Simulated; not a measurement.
In DFT-PBE+D3(BJ) with PAW potentials, ZrS2 in the CdI2 type structure (P-3m1) relaxes to a = 3.635 Å, c = 5.720 Å. Zr has 6 nearest neighbours from 2.56 Å (octahedral); S has 3 nearest neighbours from 2.56 Å (trigonal pyramidal). Against the elements it lies at -1.59 eV/atom, with no fitted shifts.

The Kohn–Sham gap is 0.66 eV (indirect). The valence maximum lies at Γ and the conduction minimum at L (3 equivalent valleys). The screened hybrid HSE06 puts the gap at 1.42 eV. Gap from PBE+D3(BJ) with spin–orbit coupling: 0.65 eV. The electron mass is 0.29, 0.72, 2.5 mₑ (principal values). The hole mass is 0.21, 19, 19 mₑ (principal values).

The bulk modulus is 32.0 GPa. Bader charges are Zr +2.06, S -1.03 e.

Measured, for comparison: gap (eV) 1.70 [fundamental, indirect; temperature not stated; as given in Miłosz Rybak, Tomasz Woźniak, Magdalena Birowska et al., Nanomaterials (2022), arXiv:2210.12074] against 0.66 (0.65 with spin–orbit coupling); HSE06 1.42; a (Å) 3.662 [temperature not stated; as given in Torbjörn Björkman, The Journal of Chemical Physics (2014), arXiv:1406.2436] against 3.635; c (Å) 5.805 [temperature not stated; as given in Torbjörn Björkman, The Journal of Chemical Physics (2014), arXiv:1406.2436] against 5.720. The calculation is for a static lattice.

Symmetry was held in the PBE+D3(BJ) relaxation. No spin polarisation was allowed. The references are the lowest solids computed at this level, not always the standard phases. Scalar-relativistic: spin–orbit coupling is off unless named, which matters more the heavier the elements.

Potentials: the later of the program's two PAW sets.
